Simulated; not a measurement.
# C₂H₆Al radical: single points with varied inputs, part 2 of 2

Gaussian basis; the settings change from run to run.

**6. r2SCAN0/x2c-TZVPPall**

Set apart from the defaults: atoms shaken by 0.15 Å, density fitting with cc-pVTZ-jkfit, D3(BJ) dispersion, the search for lower states set to off.

Input file in.yaml:

```yaml
crystal:
  periodic: [false, false, false]
  atoms:
    - {symbol: C, position_ang: [-0.389198, 0.907456, -0.698913]}
    - {symbol: C, position_ang: [0.484092, -0.317647, -0.555663]}
    - {symbol: Al, position_ang: [0.721675, -0.886758, 1.354928]}
    - {symbol: H, position_ang: [-1.831360, 0.207220, -0.557283]}
    - {symbol: H, position_ang: [-0.576048, 1.031986, -1.251655]}
    - {symbol: H, position_ang: [-0.406863, 1.491404, 0.074699]}
    - {symbol: H, position_ang: [0.508679, -1.228926, -0.949486]}
    - {symbol: H, position_ang: [1.589696, -0.055167, -0.248039]}
    - {symbol: H, position_ang: [-0.680917, -0.696157, 2.669134]}
basis:
  gaussian: {orbitals: x2c-TZVPPall, fitting: {mean_field: cc-pVTZ-jkfit}}
magnetization: {spin_polarized: true, initial_magnetization: 1}
hamiltonian: {xc: {name: r2SCAN0}, dispersion: d3bj}
scf: {lower_state_search: off}
```

Launch:

```
dft run in.yaml --threads 2 --pin off --events-out ev --progress --plain --max-ram 32768MiB --backend cpu
```

The log of the run, cut to the lines that bear on the results:

```text
Warning: the engine holds no damping parameters fitted to this dispersion correction and functional, so the run takes those fitted to r2scan0 beside the three-body term, which d3bj leaves out (hamiltonian.dispersion, under Limitations)
Functional definition: r2SCAN0
  name "r2SCAN0"
  cite "Bursch, Neugebauer, Ehlert & Grimme, J. Chem. Phys. 156, 134105 (2022) doi:10.1063/5.0086040"
  cite "Furness, Kaplan, Ning, Perdew & Sun, J. Phys. Chem. Lett. 11, 8208 (2020) doi:10.1021/acs.jpclett.0c02405"
  cite "Furness, Kaplan, Ning, Perdew & Sun, J. Phys. Chem. Lett. 11, 9248 (2020) doi:10.1021/acs.jpclett.0c03077"
  parent r2scan
[...]
459 factors; integrals over basis functions are off by at most 8.2e-1 eV
[...]
mean field -8761.83317848 eV, -321.9914303252 hartree, gradient 5.5e-6 eV, S^2 0.760126; 0 other end points of the search recorded, 0 dependent functions left out
reference -8761.83319127 eV, -321.9914307954 hartree; 16, 15 occupied and 172, 173 virtual orbitals, 459 factors
Total energy: -8761.88981574 eV, -321.9935117063 hartree
Relativity: scalar
Checks for a lower state left out: stability, starts, cluster_reference, orbital_swaps, neighbouring_geometries, increment
```

It took 3.8 s on 2 threads of AMD EPYC 7R13, shared host.

⟨S²⟩ 0.760.

**7. PBE-QIDH/cc-pVDZ**

Options: density fitting with def2-universal-jkfit.

Input file in.yaml:

```yaml
crystal:
  periodic: [false, false, false]
  atoms:
    - {symbol: C, position_ang: [-0.490130, 0.611037, -0.561229]}
    - {symbol: C, position_ang: [0.645145, -0.367693, -0.265242]}
    - {symbol: Al, position_ang: [0.594608, -1.165427, 1.544231]}
    - {symbol: H, position_ang: [-1.469099, 0.130647, -0.483488]}
    - {symbol: H, position_ang: [-0.415677, 1.032456, -1.569351]}
    - {symbol: H, position_ang: [-0.494883, 1.449087, 0.140685]}
    - {symbol: H, position_ang: [0.657384, -1.186172, -0.995897]}
    - {symbol: H, position_ang: [1.621465, 0.121050, -0.380966]}
    - {symbol: H, position_ang: [-0.560214, -0.671285, 2.554160]}
basis:
  gaussian: {orbitals: cc-pVDZ, fitting: {mean_field: def2-universal-jkfit}}
magnetization: {spin_polarized: true, initial_magnetization: 1}
hamiltonian: {xc: {name: PBE-QIDH}}
```

Same command.

The log of the run, cut to the lines that bear on the results:

```text
Functional definition: PBE-QIDH
  name "PBE-QIDH"
  cite "Brémond, Sancho-García, Pérez-Jiménez & Adamo, J. Chem. Phys. 141, 031101 (2014) doi:10.1063/1.4890314"
  cite "Perdew, Burke & Ernzerhof, Phys. Rev. Lett. 77, 3865 (1996) doi:10.1103/PhysRevLett.77.3865"
[...]
386 factors; integrals over basis functions are off by at most 4.0e-1 eV
[...]
mean field -8754.53790540 eV, -321.7233339844 hartree, gradient 4.5e-6 eV, S^2 0.752858; 0 other end points of the search recorded, 0 dependent functions left out
7 core orbitals not correlated: weight in the atoms' cores, before any rotation towards them, 1.000 or more for the frozen orbitals, at most 0.000 for the correlated occupied ones
reference -8754.53791761 eV, -321.7233344333 hartree; 9, 8 occupied and 60, 61 virtual orbitals, 386 factors
second order -10.58995460 eV of doubles, -0.00000000 eV of singles
Total energy: -8758.06790248 eV, -321.8530589845 hartree
```

It took 1.4 s on 2 threads of AMD EPYC 7R13, shared host.

⟨S²⟩ 0.753.

**8. RPA/6-31G***

Options: correlated electrons set to outside_noble_gas, the search for lower states set to light.

in.yaml: that of step 7 with these lines changed.

```diff
@@ -13,4 +13,6 @@
 basis:
-  gaussian: {orbitals: cc-pVDZ, fitting: {mean_field: def2-universal-jkfit}}
+  gaussian: {orbitals: "6-31G*"}
 magnetization: {spin_polarized: true, initial_magnetization: 1}
-hamiltonian: {xc: {name: PBE-QIDH}}
+hamiltonian: {xc: {name: r2SCAN}}
+correlation: {method: rpa, electrons: outside_noble_gas}
+scf: {lower_state_search: light}
```

Launched as before.

The log of the run, cut to the lines that bear on the results:

```text
Functional definition: r2SCAN
  name "r2SCAN"
  cite "Furness, Kaplan, Ning, Perdew & Sun, J. Phys. Chem. Lett. 11, 8208 (2020) doi:10.1021/acs.jpclett.0c02405"
  cite "Furness, Kaplan, Ning, Perdew & Sun, J. Phys. Chem. Lett. 11, 9248 (2020) doi:10.1021/acs.jpclett.0c03077"
  parent r2scan
[...]
644 factors; integrals over basis functions are off by at most 6.8e-4 eV
[...]
mean field -8764.57872524 eV, -322.0923273078 hartree, gradient 3.5e-6 eV, S^2 0.751911; 0 other end points of the search recorded, 0 dependent functions left out
7 core orbitals not correlated: weight in the atoms' cores, before any rotation towards them, 1.000 or more for the frozen orbitals, at most 0.000 for the correlated occupied ones
reference -8736.76193828 eV, -321.0700792420 hartree; 9, 8 occupied and 45, 46 virtual orbitals, 644 factors
Total energy: -8750.80487191 eV, -321.5861475342 hartree
```

Run time: 2.6 s. Hardware: 2 threads of AMD EPYC 7R13, shared host.

⟨S²⟩ 0.752.

**9. r2SCAN0/pcseg-2**

Set apart from the defaults: a grid of angular degree 23, D3(BJ) with three-body dispersion, high accuracy.

in.yaml: that of step 8 with these lines changed.

```diff
@@ -13,6 +13,6 @@
 basis:
-  gaussian: {orbitals: "6-31G*"}
+  gaussian: {orbitals: pcseg-2, final_grid: {core_spheres: 8, valence_spheres: 7, degree: 23}}
 magnetization: {spin_polarized: true, initial_magnetization: 1}
-hamiltonian: {xc: {name: r2SCAN}}
-correlation: {method: rpa, electrons: outside_noble_gas}
-scf: {lower_state_search: light}
+hamiltonian: {xc: {name: r2SCAN0}, dispersion: d3bjatm}
+accuracy: high
+output: {forces: true}
```

Launched as before.

The log of the run, cut to the lines that bear on the results:

```text
Functional definition: r2SCAN0
  name "r2SCAN0"
  cite "Bursch, Neugebauer, Ehlert & Grimme, J. Chem. Phys. 156, 134105 (2022) doi:10.1063/5.0086040"
  cite "Furness, Kaplan, Ning, Perdew & Sun, J. Phys. Chem. Lett. 11, 8208 (2020) doi:10.1021/acs.jpclett.0c02405"
  cite "Furness, Kaplan, Ning, Perdew & Sun, J. Phys. Chem. Lett. 11, 9248 (2020) doi:10.1021/acs.jpclett.0c03077"
  parent r2scan
[...]
3272 factors; integrals over basis functions are off by at most 3.8e-9 eV
[...]
mean field -8765.89246868 eV, -322.1406064887 hartree, gradient 5.9e-8 eV, S^2 0.752832; 0 other end points of the search recorded, 0 dependent functions left out
[...]
reference -8765.89247367 eV, -322.1406066720 hartree; 16, 15 occupied and 162, 163 virtual orbitals, 3272 factors
Total energy: -8765.94098590 eV, -322.1423894637 hartree
Atom 0 at    -0.490130     0.611037    -0.561229 Å, force    -0.123194     0.112455    -0.042202 eV/Å
Atom 1 at     0.645145    -0.367693    -0.265242 Å, force     0.123536    -0.102399     0.019543 eV/Å
Atom 2 at     0.594608    -1.165427     1.544231 Å, force    -0.094289     0.093165    -0.026871 eV/Å
Atom 3 at    -1.469099     0.130647    -0.483488 Å, force     0.183210     0.083292    -0.013386 eV/Å
Atom 4 at    -0.415677     1.032456    -1.569351 Å, force    -0.016567    -0.074516     0.183028 eV/Å
Atom 5 at    -0.494883     1.449087     0.140685 Å, force     0.006547    -0.158886    -0.126379 eV/Å
Atom 6 at     0.657384    -1.186172    -0.995897 Å, force    -0.003977     0.152399     0.096813 eV/Å
Atom 7 at     1.621465     0.121050    -0.380966 Å, force    -0.165250    -0.069184    -0.005476 eV/Å
Atom 8 at    -0.560214    -0.671285     2.554160 Å, force     0.089985    -0.036327    -0.085070 eV/Å
Dipole moment:     0.082171    -0.003660    -0.137956 e Å
```

Wall time 13 s (2 threads of AMD EPYC 7R13, shared host); peak memory 0.95 GiB.

Largest force 0.203 eV/Å, dipole 0.77 D, ⟨S²⟩ 0.753.

**10. PBE0-DH/cc-pVTZ-DK**

in.yaml: that of step 9 with these lines changed.

```diff
@@ -13,6 +13,5 @@
 basis:
-  gaussian: {orbitals: pcseg-2, final_grid: {core_spheres: 8, valence_spheres: 7, degree: 23}}
+  gaussian: {orbitals: cc-pVTZ-DK}
 magnetization: {spin_polarized: true, initial_magnetization: 1}
-hamiltonian: {xc: {name: r2SCAN0}, dispersion: d3bjatm}
-accuracy: high
+hamiltonian: {xc: {name: PBE0-DH}}
 output: {forces: true}
```

Same command.

The log of the run, cut to the lines that bear on the results:

```text
Functional definition: PBE0-DH
  name "PBE0-DH"
  cite "Brémond & Adamo, J. Chem. Phys. 135, 024106 (2011) doi:10.1063/1.3604569"
  cite "Perdew, Burke & Ernzerhof, Phys. Rev. Lett. 77, 3865 (1996) doi:10.1103/PhysRevLett.77.3865"
[...]
1009 factors; integrals over basis functions are off by at most 1.2e-3 eV
[...]
mean field -8772.94489397 eV, -322.3997783377 hartree, gradient 4.2e-6 eV, S^2 0.752722; 0 other end points of the search recorded, 0 dependent functions left out
7 core orbitals not correlated: weight in the atoms' cores, before any rotation towards them, 1.000 or more for the frozen orbitals, at most 0.000 for the correlated occupied ones
reference -8772.94491556 eV, -322.3997791312 hartree; 9, 8 occupied and 162, 163 virtual orbitals, 1009 factors
second order -14.01648411 eV of doubles, -0.00000000 eV of singles
[...]
Total energy: -8774.69697607 eV, -322.4641661675 hartree
Relativity: scalar
Atom 0 at    -0.490130     0.611037    -0.561229 Å, force    -0.044706     0.048603    -0.033169 eV/Å
Atom 1 at     0.645145    -0.367693    -0.265242 Å, force     0.060667    -0.007866    -0.078945 eV/Å
Atom 2 at     0.594608    -1.165427     1.544231 Å, force    -0.051720     0.037698     0.010387 eV/Å
Atom 3 at    -1.469099     0.130647    -0.483488 Å, force     0.136381     0.059292    -0.009013 eV/Å
Atom 4 at    -0.415677     1.032456    -1.569351 Å, force    -0.009561    -0.060235     0.142850 eV/Å
Atom 5 at    -0.494883     1.449087     0.140685 Å, force     0.006186    -0.117193    -0.092119 eV/Å
Atom 6 at     0.657384    -1.186172    -0.995897 Å, force    -0.008555     0.115861     0.085183 eV/Å
Atom 7 at     1.621465     0.121050    -0.380966 Å, force    -0.133568    -0.053565     0.005519 eV/Å
Atom 8 at    -0.560214    -0.671285     2.554160 Å, force     0.044875    -0.022595    -0.030694 eV/Å
Dipole moment:     0.060626     0.017397    -0.145984 e Å
```

Wall time 13 s (2 threads of AMD EPYC 7R13, shared host); peak memory 0.9 GiB.

Largest force 0.155 eV/Å, dipole 0.76 D, ⟨S²⟩ 0.753.

**11. The runs in one table**

```tsv
level	charge	multiplicity	geometry	functions	energy (eV)	time
wB97X/def2-TZVPD	0	2	relaxed	171	-8767.464	42 s
PBE-QIDH/6-31G	0	2	shaken	43	-8752.601	2.5 s
LC-wPBE/def2-TZVPD	0	2	shaken	171	-8760.398	16 s
r2SCAN0/6-31G	0	2	shaken	43	-8762.277	2.3 s
r2SCAN0/x2c-TZVPPall	0	2	shaken	188	-8761.890	3.8 s
PBE-QIDH/cc-pVDZ	0	2	relaxed	76	-8758.068	1.4 s
RPA/6-31G*	0	2	relaxed	61	-8750.805	2.6 s
r2SCAN0/pcseg-2	0	2	relaxed	178	-8765.941	13 s
PBE0-DH/cc-pVTZ-DK	0	2	relaxed	178	-8774.697	13 s
```

**12. What came out**

This closing draws on all 2 parts.

```
                                         quantity                    value
                                             runs                        9
                                         quickest  PBE-QIDH/cc-pVDZ, 1.4 s
                                          slowest   wB97X/def2-TZVPD, 42 s
spread of total energies, same state and geometry                  23.9 eV
                  dipole, same state and geometry           0.76 to 0.77 D
```

wB97X/def2-TZVPD took 31 times as long as PBE-QIDH/cc-pVDZ. The jobs differ in tasks and options as well as level. The totals spread over 24 eV; they can't be compared across methods or bases. Some of these runs are scalar-relativistic and others not, which shifts the totals of all-electron atoms past neon by eV; core potentials, where a basis has them, take the core out of the total altogether. At the PBE0-D4/def2-TZVP geometry and in the same state, runs without warnings or point charges leave forces up to 0.20 eV/Å (r2SCAN0/pcseg-2), against 16.1 eV/Å where the atoms were moved.
